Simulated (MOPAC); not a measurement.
A run for MOPAC: AM1 on CHN (SMILES C#N), a point of a bond scan (R = 0.917 Å).

```
AM1 1SCF PRECISE CHARGE=0 THREADS=1
CHN

C     -0.00000000 1    -0.00000000 1    -0.49688465 1
N      0.00000000 1     0.00000000 1     0.42004476 1
H     -0.00000000 1    -0.00000000 1    -1.56363187 1
```

Program output:

```
*******************************************************************************
 **                                                                           **
 **                              MOPAC v23.2.5                                **
 **                                                                           **
 *******************************************************************************
 ** MOPAC's Digital Object Identifier: https://doi.org/10.5281/zenodo.6511958 **
 **                                                                           **
 ** Please cite the open-source release paper for use of this MOPAC version:  **
 ** J. E. Moussa and J. J. P. Stewart (2026)                                  **
 ** MOPAC: An open-source semiempirical molecular orbital program             **
 ** J. Open Source Softw., 11(119), 8025, https://doi.org/10.21105/joss.08025 **
 *******************************************************************************

                              AM1 CALCULATION RESULTS

 *******************************************************************************
 *  AM1        - The AM1 Hamiltonian to be used
 *
 *
 *
 *                 CHARGE ON SYSTEM = 0
 *
 *
 *
 *  PRECISE    - TIGHTER CRITERIA TO BE USED
 *  1SCF       - DO 1 SCF AND THEN STOP
 *  THREADS=1  - MULTI-THREADING NOT USED
 *  T=         - A TIME OF 172800.0 SECONDS REQUESTED
 *  DUMP=N     - RESTART FILE WRITTEN EVERY 7200.0 SECONDS REQUESTED
 *******************************************************************************
AM1 1SCF PRECISE CHARGE=0 THREADS=1
 CHN

   ATOM   CHEMICAL          X               Y               Z
  NUMBER   SYMBOL      (ANGSTROMS)     (ANGSTROMS)     (ANGSTROMS)

     1       C         -0.00000000  *  -0.00000000  *  -0.49688465  *
     2       N          0.00000000  *   0.00000000  *   0.42004476  *
     3       H         -0.00000000  *  -0.00000000  *  -1.56363187  *



          CARTESIAN COORDINATES

    NO.       ATOM           X           Y           Z

     1         C         -0.0000     -0.0000     -0.4969
     2         N          0.0000      0.0000      0.4200
     3         H         -0.0000     -0.0000     -1.5636

  H: (AM1): M.J.S. DEWAR ET AL, J. AM. CHEM. SOC. 107 3902-3909 (1985)
  C: (AM1): M.J.S. DEWAR ET AL, J. AM. CHEM. SOC. 107 3902-3909 (1985)
  N: (AM1): M.J.S. DEWAR ET AL, J. AM. CHEM. SOC. 107 3902-3909 (1985)

           Empirical Formula: C H N  =     3 atoms



      MOLECULAR POINT GROUP   :   C*v


      RHF CALCULATION, NO. OF DOUBLY OCCUPIED LEVELS = 5


 -------------------------------------------------------------------------------
 AM1 1SCF PRECISE CHARGE=0 THREADS=1
 CHN



     1SCF WAS SPECIFIED, SO BFGS WAS NOT USED
     SCF FIELD WAS ACHIEVED


                              AM1 CALCULATION
                                                       MOPAC v23.2.5 Linux




          FINAL HEAT OF FORMATION =        171.01491 KCAL/MOL =     715.52636 KJ/MOL


          COSMO AREA              =         58.36 SQUARE ANGSTROMS
          COSMO VOLUME            =         40.87 CUBIC ANGSTROMS

          IONIZATION POTENTIAL    =         12.748255 EV
          HOMO LUMO ENERGIES (EV) =        -12.748  3.472
          NO. OF FILLED LEVELS    =          5
          MOLECULAR WEIGHT        =         27.0256         POINT GROUP:  C*v

          MOLECULAR DIMENSIONS (Angstroms)

            Atom       Atom       Distance
            H     3    N     2     1.98368
            H     3    N     2     0.00000
            C     1    N     2     0.00000


          SCF CALCULATIONS        =          1





   ATOM   CHEMICAL          X               Y               Z
  NUMBER   SYMBOL      (ANGSTROMS)     (ANGSTROMS)     (ANGSTROMS)

     1       C         -0.00000000  *  -0.00000000  *  -0.49688465  *
     2       N          0.00000000  *   0.00000000  *   0.42004476  *
     3       H         -0.00000000  *  -0.00000000  *  -1.56363187  *

                             CARTESIAN COORDINATES

   1    C       -0.000000000    -0.000000000    -0.496884650
   2    N        0.000000000     0.000000000     0.420044760
   3    H       -0.000000000    -0.000000000    -1.563631870


           Empirical Formula: C H N  =     3 atoms



      MOLECULAR POINT GROUP   :   C*v


                  EIGENVALUES
 -42.23173 -20.92901 -16.77801 -16.77801 -12.74825   3.47217   3.47217   3.50771
   6.02891


              NET ATOMIC CHARGES AND DIPOLE CONTRIBUTIONS

  ATOM NO.   TYPE          CHARGE      No. of ELECS.   s-Pop       p-Pop
    1          C          -0.075506        4.0755     1.20616     2.86935
    2          N          -0.082322        5.0823     1.68767     3.39465
    3          H           0.157827        0.8422     0.84217
 DIPOLE           X         Y         Z       TOTAL
 POINT-CHG.     0.000     0.000    -1.171     1.171
 HYBRID         0.000     0.000    -0.932     0.932
 SUM            0.000     0.000    -2.103     2.103


          ATOMIC ORBITAL ELECTRON POPULATIONS

     Atom    s        px        py        pz
    1  C   1.20616   0.96030   0.96030   0.94875
    2  N   1.68767   1.03970   1.03970   1.31525
    3  H   0.84217

 **********************
 *                    *
 * JOB ENDED NORMALLY *
 *                    *
 **********************




 == MOPAC DONE ==
```

The run finished.

Cost: around 0.020 core-seconds (rough).
